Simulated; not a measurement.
# C2F2OS: one molecule under many settings, part 2 of 2

Gaussian basis; the settings change from run to run. Earlier steps stand in the parts before.

## Step 7: B2PLYP/def2-TZVP

File in.yaml:

```yaml
crystal:
  periodic: [false, false, false]
  atoms:
    - {symbol: O, position_ang: [0.929542, -1.586154, 0.863981]}
    - {symbol: C, position_ang: [0.244589, -0.838904, 0.259189]}
    - {symbol: S, position_ang: [-1.149631, -0.759069, -0.827267]}
    - {symbol: C, position_ang: [-0.078711, 0.532469, -0.128534]}
    - {symbol: F, position_ang: [0.707945, 1.208196, -0.959828]}
    - {symbol: F, position_ang: [-0.611634, 1.379362, 0.746259]}
basis:
  gaussian: {orbitals: def2-TZVP}
hamiltonian: {xc: {name: B2PLYP}}
output: {forces: true}
```

On the command line:

```bash
dft run in.yaml --threads 2 --pin off --events-out ev --progress --plain --max-ram 4352MiB
```

Output:

```text
Functional definition: B2PLYP
  name "B2PLYP"
  cite "Grimme, J. Chem. Phys. 124, 034108 (2006) doi:10.1063/1.2148954"
  cite "Becke, Phys. Rev. A 38, 3098 (1988) doi:10.1103/PhysRevA.38.3098"
  cite "Lee, Yang & Parr, Phys. Rev. B 37, 785 (1988) doi:10.1103/PhysRevB.37.785"
  parameter a = 0.53
  parameter c = 0.27
  exchange = (1 - a)*b88_x + a*exact_x
  correlation = (1 - c)*lyp_c + c*(mp2_os + mp2_ss)
1255 factors; integrals over basis functions are off by at most 8.2e-4 eV
mean field evaluation 1: about -20368.0822 eV, gradient 5.1e1 eV
mean field evaluation 2: about -20368.3066 eV, gradient 5.1e1 eV
mean field evaluation 4: about -20372.7423 eV, gradient 9.3e0 eV
mean field evaluation 8: about -20372.9135 eV, gradient 8.8e-1 eV
mean field evaluation 16: about -20372.9168 eV, gradient 1.2e-3 eV
mean field -20372.91678678 eV, -748.6908826552 hartree, gradient 3.0e-6 eV, S^2 0.000000; 0 other end points of the search recorded, 0 dependent functions left out
10 core orbitals not correlated: weight in the atoms' cores, before any rotation towards them, 1.000 or more for the frozen orbitals, at most 0.000 for the correlated occupied ones
reference -20372.91691337 eV, -748.6908873073 hartree; 17, 17 occupied and 165, 165 virtual orbitals, 1255 factors
second order -39.73504875 eV of doubles, -0.00000000 eV of singles
the calculation of the forces begins
Total energy: -20383.64537653 eV, -749.0851510566 hartree
Atom 0 at     0.929542    -1.586154     0.863981 Å, force     0.420163    -0.453517     0.370598 eV/Å
Atom 1 at     0.244589    -0.838904     0.259189 Å, force    -0.121592     0.411253    -0.135796 eV/Å
Atom 2 at    -1.149631    -0.759069    -0.827267 Å, force    -0.438959    -0.156346    -0.323729 eV/Å
Atom 3 at    -0.078711     0.532469    -0.128534 Å, force     0.063341    -0.267627     0.076176 eV/Å
Atom 4 at     0.707945     1.208196    -0.959828 Å, force     0.219442     0.209566    -0.227379 eV/Å
Atom 5 at    -0.611634     1.379362     0.746259 Å, force    -0.142395     0.256670     0.240130 eV/Å
Dipole moment:    -0.236912     0.045221    -0.187804 e Å
```

It took 17 s on 2 threads of Arm Neoverse V1, shared host; peak memory 0.62 GiB.

Largest force 0.721 eV/Å, dipole 1.47 D.

## Step 8: SVWN5/6-31G

Set apart from the defaults: density fitting with cc-pVTZ-jkfit, the search for lower states set to off.

in.yaml: that of step 7 with these lines changed.

```diff
@@ -10,4 +10,5 @@
 basis:
-  gaussian: {orbitals: def2-TZVP}
-hamiltonian: {xc: {name: B2PLYP}}
+  gaussian: {orbitals: 6-31G, fitting: {mean_field: cc-pVTZ-jkfit}}
+hamiltonian: {xc: {name: SVWN5}}
+scf: {lower_state_search: off}
 output: {forces: true}
```

Same command.

Output:

```text
Functional definition: SVWN5
  name "SVWN5"
  cite "Dirac, Proc. Camb. Phil. Soc. 26, 376 (1930) doi:10.1017/S0305004100016108"
  cite "Slater, Phys. Rev. 81, 385 (1951) doi:10.1103/PhysRev.81.385"
  cite "Vosko, Wilk & Nusair, Can. J. Phys. 58, 1200 (1980) doi:10.1139/p80-159"
  exchange = slater_x
  correlation = vwn5_c
these checks for a lower state are left out or cut short: stability, starts, cluster_reference, orbital_swaps, neighbouring_geometries, increment
516 factors; integrals over basis functions are off by at most 4.3e-3 eV
mean field evaluation 1: about -20275.0968 eV, gradient 5.1e1 eV
mean field evaluation 2: about -20214.4120 eV, gradient 1.6e2 eV
mean field evaluation 4: about -20279.6940 eV, gradient 1.3e1 eV
mean field evaluation 8: about -20280.0173 eV, gradient 1.4e-1 eV
mean field evaluation 16: about -20280.0150 eV, gradient 5.8e-6 eV
mean field -20280.01499681 eV, -745.2768048451 hartree, gradient 5.8e-6 eV, S^2 0.000000; 0 other end points of the search recorded, 0 dependent functions left out
the calculation of the forces begins
reference -20280.01501477 eV, -745.2768055049 hartree; 27, 27 occupied and 31, 31 virtual orbitals, 516 factors
Total energy: -20280.01501477 eV, -745.2768055049 hartree
Atom 0 at     0.929542    -1.586154     0.863981 Å, force     1.758129    -1.908614     1.551525 eV/Å
Atom 1 at     0.244589    -0.838904     0.259189 Å, force    -0.271386     1.988418    -0.409904 eV/Å
Atom 2 at    -1.149631    -0.759069    -0.827267 Å, force    -2.511826    -1.072372    -1.835179 eV/Å
Atom 3 at    -0.078711     0.532469    -0.128534 Å, force     0.708810    -1.099706     0.658952 eV/Å
Atom 4 at     0.707945     1.208196    -0.959828 Å, force     1.179209     0.913618    -1.302697 eV/Å
Atom 5 at    -0.611634     1.379362     0.746259 Å, force    -0.862936     1.178656     1.337303 eV/Å
Dipole moment:    -0.171795     0.040717    -0.136985 e Å
Checks for a lower state left out: stability, starts, cluster_reference, orbital_swaps, neighbouring_geometries, increment
```

Wall time 0.4 s (2 threads of Arm Neoverse V1, shared host).

Largest force 3.290 eV/Å, dipole 1.07 D.

## Step 9: BLYP/6-31++G**

Options: density fitting with def2-universal-jkfit, a grid of angular degree 47, D3(BJ) dispersion.

in.yaml: that of step 8 with these lines changed.

```diff
@@ -10,5 +10,4 @@
 basis:
-  gaussian: {orbitals: 6-31G, fitting: {mean_field: cc-pVTZ-jkfit}}
-hamiltonian: {xc: {name: SVWN5}}
-scf: {lower_state_search: off}
+  gaussian: {orbitals: "6-31++G**", fitting: {mean_field: def2-universal-jkfit}, final_grid: {core_spheres: 20, valence_spheres: 16, degree: 47}}
+hamiltonian: {xc: {name: BLYP}, dispersion: d3bj}
 output: {forces: true}
```

Same command.

Output:

```text
Functional definition: BLYP
  name "BLYP"
  cite "Becke, Phys. Rev. A 38, 3098 (1988) doi:10.1103/PhysRevA.38.3098"
  cite "Lee, Yang & Parr, Phys. Rev. B 37, 785 (1988) doi:10.1103/PhysRevB.37.785"
  parameter beta = 0.0042
  parameter a = 0.04918
  parameter b = 0.132
  parameter c = 0.2533
  parameter d = 0.349
  exchange = b88_x(beta = beta)
  correlation = lyp_c(a = a, b = b, c = c, d = d)
509 factors; integrals over basis functions are off by at most 7.5e-2 eV
mean field evaluation 1: about -20374.8247 eV, gradient 7.6e1 eV
mean field evaluation 2: about -20173.2768 eV, gradient 2.5e2 eV
mean field evaluation 4: about -20381.1721 eV, gradient 5.7e1 eV
mean field evaluation 8: about -20387.2602 eV, gradient 2.8e-1 eV
mean field evaluation 16: about -20387.2586 eV, gradient 3.4e-5 eV
mean field -20387.25858180 eV, -749.2179339009 hartree, gradient 3.4e-5 eV, S^2 0.000000; 0 other end points of the search recorded, 0 dependent functions left out
the calculation of the forces begins
reference -20387.25894240 eV, -749.2179471529 hartree; 27, 27 occupied and 91, 91 virtual orbitals, 509 factors
Total energy: -20387.54212774 eV, -749.2283540219 hartree
Atom 0 at     0.929542    -1.586154     0.863981 Å, force     1.525435    -1.664378     1.347018 eV/Å
Atom 1 at     0.244589    -0.838904     0.259189 Å, force    -0.590176     1.174954    -0.574831 eV/Å
Atom 2 at    -1.149631    -0.759069    -0.827267 Å, force    -1.402089    -0.648348    -1.019349 eV/Å
Atom 3 at    -0.078711     0.532469    -0.128534 Å, force     0.136017    -0.787564     0.184533 eV/Å
Atom 4 at     0.707945     1.208196    -0.959828 Å, force     1.018677     0.851910    -1.071734 eV/Å
Atom 5 at    -0.611634     1.379362     0.746259 Å, force    -0.687864     1.073428     1.134363 eV/Å
Dipole moment:    -0.232151     0.044795    -0.184080 e Å
```

It took 3.3 s on 2 threads of Arm Neoverse V1, shared host.

Largest force 2.629 eV/Å, dipole 1.44 D.

## Step 10: wPBEh/aug-cc-pVTZ

Set apart from the defaults: charge -1, multiplicity 2, a grid of angular degree 23, the search for lower states set to light.

in.yaml: that of step 9 with these lines changed.

```diff
@@ -10,4 +10,7 @@
 basis:
-  gaussian: {orbitals: "6-31++G**", fitting: {mean_field: def2-universal-jkfit}, final_grid: {core_spheres: 20, valence_spheres: 16, degree: 47}}
-hamiltonian: {xc: {name: BLYP}, dispersion: d3bj}
+  gaussian: {orbitals: aug-cc-pVTZ, final_grid: {core_spheres: 8, valence_spheres: 7, degree: 23}}
+total_charge: -1
+magnetization: {spin_polarized: true, initial_magnetization: 1}
+hamiltonian: {xc: {name: wPBEh}}
+scf: {lower_state_search: light}
 output: {forces: true}
```

Launched as before.

Output:

```text
Functional definition: wPBEh
  name "wPBEh"
  cite "Heyd, Scuseria & Ernzerhof, J. Chem. Phys. 118, 8207 (2003) doi:10.1063/1.1564060"
  cite "Krukau, Vydrov, Izmaylov & Scuseria, J. Chem. Phys. 125, 224106 (2006) doi:10.1063/1.2404663"
  cite "Heyd & Scuseria, J. Chem. Phys. 120, 7274 (2004) doi:10.1063/1.1668634"
  cite "Ernzerhof & Perdew, J. Chem. Phys. 109, 3313 (1998) doi:10.1063/1.476928"
  cite "Perdew, Burke & Ernzerhof, Phys. Rev. Lett. 77, 3865 (1996) doi:10.1103/PhysRevLett.77.3865"
  parent pbe
  parameter a = 0.25
  parameter omega = 0.11/bohr
  exchange = wpbe_x - a*pbe_x_sr(omega) + a*exact_x_sr(omega)
  correlation = pbe_c
1395 factors; their error is unknown
105 factors; integrals over basis functions are off by at most 2.0e-6 eV
mean field evaluation 1: about -20375.8766 eV, gradient 3.4e1 eV
mean field evaluation 2: about -20313.8433 eV, gradient 1.1e2 eV
mean field evaluation 4: about -20380.1719 eV, gradient 1.1e1 eV
mean field evaluation 8: about -20380.6896 eV, gradient 1.5e-1 eV
mean field evaluation 16: about -20380.7303 eV, gradient 3.7e-3 eV
mean field evaluation 32: about -20380.0616 eV, gradient 7.4e0 eV
mean field evaluation 64: about -20380.5543 eV, gradient 1.1e0 eV
mean field -20380.73025078 eV, -748.9780221612 hartree, gradient 2.1e-5 eV, S^2 0.754886; 8 other end points of the search recorded, 0 dependent functions left out
the calculation of the forces begins
reference -20380.73030910 eV, -748.9780243042 hartree; 28, 27 occupied and 252, 253 virtual orbitals, 1395 factors
Total energy: -20380.73030910 eV, -748.9780243042 hartree
Atom 0 at     0.929542    -1.586154     0.863981 Å, force     3.120924    -3.808951     2.796062 eV/Å
Atom 1 at     0.244589    -0.838904     0.259189 Å, force    -1.976756     5.470593    -2.077968 eV/Å
Atom 2 at    -1.149631    -0.759069    -0.827267 Å, force    -1.701860     0.009984    -1.317402 eV/Å
Atom 3 at    -0.078711     0.532469    -0.128534 Å, force     0.476256    -5.150434     0.885507 eV/Å
Atom 4 at     0.707945     1.208196    -0.959828 Å, force     0.670705     1.657622    -0.957465 eV/Å
Atom 5 at    -0.611634     1.379362     0.746259 Å, force    -0.589270     1.821187     0.671266 eV/Å
Dipole moment:    -0.092925     0.637000    -0.135797 e Å
```

Wall time 61 s (2 threads of Arm Neoverse V1, shared host); peak memory 1.6 GiB.

Largest force 6.177 eV/Å, ⟨S²⟩ 0.755.

## Step 11: All runs side by side

```tsv
level	charge	multiplicity	geometry	functions	energy (eV)	time
wB97X-V/ANO-RCC-VTZP	0	1	relaxed	184	-20425.351	5.4 min
LC-wPBE/aug-cc-pVDZ	0	1	relaxed	142	-20380.797	3.7 s
B2PLYP/cc-pVDZ	0	1	shaken	88	-20373.898	9.5 s
BHLYP/aug-pcseg-2	0	1	shaken	280	-20388.234	12 s
PBE-QIDH/pcseg-2	0	1	relaxed	184	-20375.070	44 s
B2PLYP/def2-TZVP	0	1	relaxed	192	-20383.645	17 s
SVWN5/6-31G	0	1	relaxed	58	-20280.015	0.4 s
BLYP/6-31++G**	0	1	relaxed	118	-20387.542	3.3 s
wPBEh/aug-cc-pVTZ	-1	2	relaxed	280	-20380.730	61 s
```

## Step 12: What came out

What follows sums up all 2 parts.

| quantity | value |
| --- | --- |
| runs | 9 |
| quickest | SVWN5/6-31G, 0.4 s |
| slowest | wB97X-V/ANO-RCC-VTZP, 5.4 min |
| spread of total energies, same state and geometry | 145.3 eV |
| dipole, same state and geometry | 1.07 to 1.56 D |

In words: Run time spans a factor of 809, from SVWN5/6-31G to wB97X-V/ANO-RCC-VTZP. The jobs differ in tasks and options as well as level. Total energies at one charge and spin differ by 145 eV between levels, so only differences within one level mean anything. Some of these runs are scalar-relativistic and others not, which shifts the totals of all-electron atoms past neon by eV; core potentials, where a basis has them, take the core out of the total altogether. At the PBE0-D4/def2-TZVP geometry and in the same state, runs without warnings or point charges leave forces up to 3.29 eV/Å (SVWN5/6-31G), against 39.0 eV/Å where the atoms were moved. At that geometry and state the dipole changes by 46 % between the lowest and highest value.
